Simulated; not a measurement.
**Computed properties of Os**

Os:
```xyz
2
Lattice="2.7286 0.0000 0.0000 -1.3643 2.3630 0.0000 0.0000 0.0000 4.3096" Properties=species:S:1:pos:R:3 pbc="T T T"
Os     0.0000     1.5753     1.0774
Os     1.3643     0.7877     3.2322
```

Space group P6_3/mmc (No. 194), hcp (Mg type); conventional cell a = b = 2.7286 Å, c = 4.3096 Å, α = β = 90.00°, γ = 120.00°.

Method: plane-wave PAW PBEsol. Geometry: relaxed at this level of theory. Other levels are named where they apply.

Cell and energy:

- Volume per atom: 13.89 Å³
- Density: 22.74 g/cm³

Electronic structure:

Electronic character: metallic (no gap)
Density of states at the Fermi level: 0.59 states/eV per atom (mean over ±0.08 eV)
Gap with spin–orbit coupling: none (metallic)

Mechanics:

- Bulk modulus (Birch–Murnaghan fit) = 431 GPa
- Pressure derivative B′ = 4.7
- Elastic constants (relaxed ions, GPa) = C11 = 792, C12 = 241, C13 = 235, C33 = 888, C44 = 276
- Mechanical stability = stable (all eigenvalues of C positive)
- Hill bulk and shear moduli = 432 and 283 GPa
- Young's modulus = 696 GPa
- Poisson's ratio = 0.23
- Debye temperature from the elastic constants = 484 K

Phonons:

Highest zone-centre frequency: 221 cm⁻¹
Zone-centre stability: no imaginary mode at Γ

Measured values beside these (the calculation is for a static lattice, so differences also hold thermal and zero-point effects unless the basis says static lattice):

```tsv
quantity	measured	PBEsol	basis and source
V (Å³/atom)	13.85	13.89	static lattice; 0 K; as given in K. Lejaeghere, V. Van Speybroeck, G. Van Oost et al., Critical reviews in solid state and materials sciences (2013), arXiv:1204.2733
B₀ (GPa)	425	431	static lattice; 0 K; zero-point energy and finite temperature contributions removed; as given in Vázquez-Parga, Fernández-Martínez, Viñes, J. Chem. Theory Comput. (2023), doi:10.1021/acs.jctc.3c00612
C11 (GPa)	763	792	0 K or low temperature; 0 K; as given in Zhong-Li Liu, Ya-Dong Wei, Xiao-Dong Xu et al., Computational Materials Science (2023), arXiv:2002.00005
C12 (GPa)	228	241	0 K or low temperature; 0 K; as given in Zhong-Li Liu, Ya-Dong Wei, Xiao-Dong Xu et al., Computational Materials Science (2023), arXiv:2002.00005
C13 (GPa)	218	235	0 K or low temperature; 0 K; as given in Zhong-Li Liu, Ya-Dong Wei, Xiao-Dong Xu et al., Computational Materials Science (2023), arXiv:2002.00005
C33 (GPa)	843	888	0 K or low temperature; 0 K; as given in Zhong-Li Liu, Ya-Dong Wei, Xiao-Dong Xu et al., Computational Materials Science (2023), arXiv:2002.00005
C44 (GPa)	269	276	0 K or low temperature; 0 K; as given in Zhong-Li Liu, Ya-Dong Wei, Xiao-Dong Xu et al., Computational Materials Science (2023), arXiv:2002.00005
```

The PBEsol relaxation kept the symmetry of its start. The run is not spin-polarised. As this level gives no gap, shear constants depend on the k-mesh and smearing (Fermi–Dirac, 0.1 eV here). As this level gives no gap, phonon frequencies hold no LO–TO term and depend on the k-mesh and smearing (Fermi–Dirac, 0.1 eV here). Axis ratios of metals converge slowly with the k-mesh, so a and c are less sure than the volume. Spin–orbit coupling is left out wherever it is not named.

Potentials: the earlier of the program's two PAW sets. The files were generated under PBE; for other functionals the program regenerates the frozen cores, and for LDA and PBEsol the local potential too.
